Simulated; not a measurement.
With PBE+D3(BJ) (plane waves, PAW), Bi in the A7 (α-As type) structure (R-3m) relaxes to a = 4.533 Å, c = 11.659 Å.

Electronic character: no gap, with almost no states at the Fermi level (zero-gap or semimetallic).

Measured, for comparison: V (Å³/atom) 35.13 [static lattice; 0 K; as given in K. Lejaeghere, V. Van Speybroeck, G. Van Oost et al., Critical reviews in solid state and materials sciences (2013), arXiv:1204.2733] against 34.58. The calculation is for a static lattice.

Symmetry was held in the PBE+D3(BJ) relaxation. The pairwise dispersion correction was not fitted to metals. Axis ratios of metals converge slowly with the k-mesh, so a and c are less sure than the volume. Scalar-relativistic: spin–orbit coupling is off unless named, which matters more the heavier the elements.

Potentials: the later of the program's two PAW sets.
